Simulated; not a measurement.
# PH2+ (triplet): correlated methods under varied settings at distance P1–H2 = 3.893 Å

Aim: run PH2+ (triplet) at one geometry under a spread of methods and options, and see what each costs and gives.

Program: an electronic-structure code, Gaussian basis. Level of theory: the settings change from run to run. These are calculated values, not measurements.

20 further runs of the same task are left out: 16 that didn't finish, 4 set aside as unsound or not needed.

## Step 1: The system

The geometry derives from a PBE0/def2-TZVP stationary point (not a proven minimum). One bond is set to the value named and the two fragments are kept rigid.

3 atoms, charge 1, spin multiplicity 3.

Atoms are counted from 1 here; the program's logs count them from 0.

Bond lengths: P1–H3 1.416 Å.

## Step 2: CCSD on UHF/pcseg-2

Contents of in.yaml:

```yaml
crystal:
  periodic: [false, false, false]
  atoms:
    - {symbol: P, position_ang: [0.000000, -0.078384, 0.066257]}
    - {symbol: H, position_ang: [0.000000, 1.802832, -3.342038]}
    - {symbol: H, position_ang: [0.000000, 0.605881, 1.305975]}
basis:
  gaussian: {orbitals: pcseg-2}
total_charge: 1
magnetization: {spin_polarized: true, initial_magnetization: 2}
correlation: {method: ccsd, electrons: outside_noble_gas}
```

Run with:

```console
> dft run in.yaml --threads 1 --pin off --events-out ev --progress --plain --max-ram 2393MiB
```

The log of the run (excerpt; [...] marks lines left out):

```text
Functional definition: HF
  name "HF"
  cite "Fock, Z. Phys. 61, 126 (1930) doi:10.1007/BF01340294"
  parent pbe
[...]
360 factors; integrals over basis functions are off by at most 7.4e-4 eV
[...]
mean field -9290.96343512 eV, -341.4366085995 hartree, gradient 1.8e-6 eV, S^2 2.031008; 15 other end points of the search recorded, 0 dependent functions left out
determinant -9290.96343512 eV, -341.4366085995 hartree, with singles and doubles -9294.05929974 eV, -341.5503795257 hartree
determinant -9290.95087461 eV, -341.4361470093 hartree, with singles and doubles -9294.05144389 eV, -341.5500908287 hartree
determinant -9289.94482619 eV, -341.3991754118 hartree, with singles and doubles -9292.38846348 eV, -341.4889774256 hartree
determinant -9288.67520625 eV, -341.3525177397 hartree, with singles and doubles -9291.42493421 eV, -341.4535683783 hartree
determinant -9288.63122545 eV, -341.3509014749 hartree, with singles and doubles -9291.51608310 eV, -341.4569180380 hartree
determinant -9288.62039343 eV, -341.3505034055 hartree, with singles and doubles -9291.50439275 eV, -341.4564884256 hartree
determinant -9290.96343512 eV, -341.4366085995 hartree, with singles and doubles -9294.00401531 eV, -341.5483478606 hartree
determinant -9290.95087461 eV, -341.4361470093 hartree, with singles and doubles -9293.99263148 eV, -341.5479295123 hartree
5 core orbitals not correlated: weight in the atoms' cores, before any rotation towards them, 1.000 or more for the frozen orbitals, at most 0.000 for the correlated occupied ones
reference -9290.96343512 eV, -341.4366085995 hartree; 4, 2 occupied and 53, 55 virtual orbitals, 360 factors
second order -2.34004576 eV of doubles, -0.00000000 eV of singles
cycle   1  -3.04057929 eV  change    9.1e-7 eV  update   3.2e-6
Total energy: -9294.00401441 eV, -341.5483478273 hartree
```

It took 4.2 s on 1 thread of Arm Neoverse V2, shared host.

From the report: ⟨S²⟩ of the determinant 2.031 (pure triplet: 2.00); correlation -3.0406 eV; T1 0.026; largest double amplitude 0.07.

## Step 3: CCSDT(Q)/cc-pVDZ

Changes to in.yaml since step 2:

```diff
@@ -7,5 +7,7 @@
 basis:
-  gaussian: {orbitals: pcseg-2}
+  gaussian: {orbitals: cc-pVDZ}
 total_charge: 1
 magnetization: {spin_polarized: true, initial_magnetization: 2}
-correlation: {method: ccsd, electrons: outside_noble_gas}
+hamiltonian: {xc: {name: r2SCAN}}
+correlation: {method: ccsdt_q, electrons: outside_noble_gas}
+scf: {lower_state_search: off}
```

Same command.

The log of the run (excerpt; [...] marks lines left out):

```text
Functional definition: r2SCAN
  name "r2SCAN"
  cite "Furness, Kaplan, Ning, Perdew & Sun, J. Phys. Chem. Lett. 11, 8208 (2020) doi:10.1021/acs.jpclett.0c02405"
  cite "Furness, Kaplan, Ning, Perdew & Sun, J. Phys. Chem. Lett. 11, 9248 (2020) doi:10.1021/acs.jpclett.0c03077"
  parent r2scan
[...]
468 factors; integrals over basis functions are off by at most 1.4e-7 eV
[...]
mean field -9305.76889737 eV, -341.9806993017 hartree, gradient 8.2e-7 eV, S^2 2.008877; 0 other end points of the search recorded, 0 dependent functions left out
5 core orbitals not correlated: weight in the atoms' cores, before any rotation towards them, 1.000 or more for the frozen orbitals, at most 0.000 for the correlated occupied ones
reference -9289.79643675 eV, -341.3937222004 hartree; 4, 2 occupied and 19, 21 virtual orbitals, 468 factors
second order -2.18923915 eV of doubles, -0.55544529 eV of singles
cycle   1  -2.88768577 eV  change   -7.1e-1 eV  update   1.0e-1
[...]
cycle  30  -3.65198250 eV  change  -2.7e-10 eV  update   8.0e-8
perturbative correction -0.00178346 eV, -0.0000655410 hartree
WARN: these amplitudes may be one of several solutions (largest doubles amplitude 0.09, level shift 5.16 eV)
Total energy: -9293.45020271 eV, -341.5279956227 hartree
Checks for a lower state left out: stability, starts, cluster_reference, orbital_swaps, neighbouring_geometries, increment
```

Run time: 6.5 s. Hardware: 1 thread of Arm Neoverse V2, shared host.

From the report: ⟨S²⟩ of the determinant 2.009 (pure triplet: 2.00); correlation -3.6538 eV; T1 0.139; largest double amplitude 0.09. The orbitals are Kohn-Sham ones, so correlation energy and T1 don't compare with those on Hartree-Fock orbitals. The report flags that the cluster equations may have other roots.

## Step 4: CCSD(T) on ROHF/cc-pVTZ

Contents of in.yaml:

```yaml
crystal:
  periodic: [false, false, false]
  atoms:
    - {symbol: P, position_ang: [0.000000, -0.078384, 0.066257]}
    - {symbol: H, position_ang: [0.000000, 1.802832, -3.342038]}
    - {symbol: H, position_ang: [0.000000, 0.605881, 1.305975]}
basis:
  gaussian: {orbitals: cc-pVTZ, point_charges: [{charge: 1.00, position_ang: [4.898, -0.879, -0.864]}]}
total_charge: 1
magnetization: {spin_polarized: false, initial_magnetization: 2}
correlation: {method: ccsd_t, electrons: outside_noble_gas}
scf: {lower_state_search: light}
output: {forces: true}
```

Same command.

The log of the run (excerpt; [...] marks lines left out):

```text
Functional definition: HF
  name "HF"
  cite "Fock, Z. Phys. 61, 126 (1930) doi:10.1007/BF01340294"
  parent pbe
[...]
336 factors; integrals over basis functions are off by at most 7.9e-4 eV
[...]
mean field -9288.24889058 eV, -341.3368509275 hartree, gradient 3.4e-6 eV, S^2 2.000000; 7 other end points of the search recorded, 0 dependent functions left out
[...]
determinant -9288.24889058 eV, -341.3368509275 hartree, with singles and doubles -9291.59864577 eV, -341.4599521604 hartree
determinant -9288.13503269 eV, -341.3326667274 hartree, with singles and doubles -9291.49447537 eV, -341.4561239685 hartree
determinant -9284.94112421 eV, -341.2152927555 hartree, with singles and doubles -9288.77307686 eV, -341.3561144180 hartree
determinant -9288.24889058 eV, -341.3368509275 hartree, with singles and doubles -9291.53022736 eV, -341.4574378302 hartree
determinant -9288.13503269 eV, -341.3326667274 hartree, with singles and doubles -9291.42541136 eV, -341.4535859132 hartree
5 core orbitals not correlated: weight in the atoms' cores, before any rotation towards them, 1.000 or more for the frozen orbitals, at most 0.000 for the correlated occupied ones
reference -9288.24889058 eV, -341.3368509275 hartree; 4, 2 occupied and 53, 55 virtual orbitals, 336 factors
second order -2.51722128 eV of doubles, -0.08612123 eV of singles
cycle   1  -3.28133547 eV  change    1.3e-6 eV  update   6.9e-6
[...]
cycle  17  -3.28133524 eV  change   -1.6e-8 eV  update   4.0e-8
perturbative correction -0.08933723 eV, -0.0032830826 hartree
[...]
Total energy: -9291.61956305 eV, -341.4607208560 hartree
Atom 0 at     0.000000    -0.078384     0.066257 Å, force    -0.412028    -0.062045    -0.206304 eV/Å
Atom 1 at     0.000000     1.802832    -3.342038 Å, force    -0.000604    -0.017935     0.041967 eV/Å
Atom 2 at     0.000000     0.605881     1.305975 Å, force    -0.071603     0.169367     0.274009 eV/Å
Dipole moment:    -0.083550     0.001000     0.306209 e Å
```

It took 7 s on 1 thread of Arm Neoverse V2, shared host.

From the report: correlation -3.3707 eV; T1 0.020; largest double amplitude 0.07.

## Step 5: CCSD(T)/def2-TZVP

Contents of in.yaml:

```yaml
crystal:
  periodic: [false, false, false]
  atoms:
    - {symbol: P, position_ang: [0.000000, -0.078384, 0.066257]}
    - {symbol: H, position_ang: [0.000000, 1.802832, -3.342038]}
    - {symbol: H, position_ang: [0.000000, 0.605881, 1.305975]}
basis:
  gaussian: {orbitals: def2-TZVP, fitting: {mean_field: def2-universal-jkfit}}
total_charge: 1
magnetization: {spin_polarized: false, initial_magnetization: 2}
hamiltonian: {xc: {name: r2SCAN}}
correlation: {method: ccsd_t, electrons: all}
scf: {lower_state_search: light}
```

The command is unchanged.

The log of the run (excerpt; [...] marks lines left out):

```text
Functional definition: r2SCAN
  name "r2SCAN"
  cite "Furness, Kaplan, Ning, Perdew & Sun, J. Phys. Chem. Lett. 11, 8208 (2020) doi:10.1021/acs.jpclett.0c02405"
  cite "Furness, Kaplan, Ning, Perdew & Sun, J. Phys. Chem. Lett. 11, 9248 (2020) doi:10.1021/acs.jpclett.0c03077"
  parent r2scan
[...]
164 factors; integrals over basis functions are off by at most 1.4e0 eV
[...]
mean field -9305.90336726 eV, -341.9856409789 hartree, gradient 1.7e-6 eV, S^2 2.000000; 6 other end points of the search recorded, 0 dependent functions left out
[...]
reference -9289.79857432 eV, -341.3938007546 hartree; 9, 7 occupied and 40, 42 virtual orbitals, 164 factors
second order -5.48870827 eV of doubles, -0.71251001 eV of singles
cycle   1  -6.28636220 eV  change   -7.6e-1 eV  update   9.8e-2
[...]
cycle  16  -6.95844675 eV  change   -1.4e-6 eV  update   2.8e-6
perturbative correction -0.11996114 eV, -0.0044084907 hartree
WARN: these amplitudes may be one of several solutions (largest doubles amplitude 0.08, level shift 4.95 eV)
Total energy: -9296.87698221 eV, -341.6539274466 hartree
```

Run time: 8 s. Hardware: 1 thread of Arm Neoverse V2, shared host.

From the report: correlation -7.0784 eV; T1 0.084; largest double amplitude 0.08. The orbitals are Kohn-Sham ones, so correlation energy and T1 don't compare with those on Hartree-Fock orbitals. The report flags that the cluster equations may have other roots.

## Step 6: The runs in one table

Where basis and cores are those of an earlier FCI/cc-pVDZ run (-9293.4831 eV), and the state is the same kind, the miss against it is given. † marks a result that the program doubts.

```csv
level,correlated,functions,energy (eV),from FCI (meV),time
CCSD on UHF/pcseg-2,outside noble gas,62,-9294.0040,,4.2 s
CCSDT(Q)/cc-pVDZ (on r2SCAN orbitals) †,outside noble gas,28,-9293.4502,32.9,6.5 s
CCSD(T) on ROHF/cc-pVTZ (beside a point charge),outside noble gas,62,-9291.6196,,7 s
CCSD(T)/def2-TZVP (on r2SCAN orbitals) †,all,49,-9296.8770,,8 s
```

## Step 7: What came out

| quantity | value |
| --- | --- |
| runs | 4 |
| quickest | CCSD on UHF/pcseg-2, 4.2 s |
| slowest | CCSD(T)/def2-TZVP (on r2SCAN orbitals) †, 8 s |

What this shows: Total energies in different bases, with other cores or another treatment of relativity can't be set against each other. The times lie within a factor of two. Cores frozen from Kohn-Sham orbitals shift the total energy.
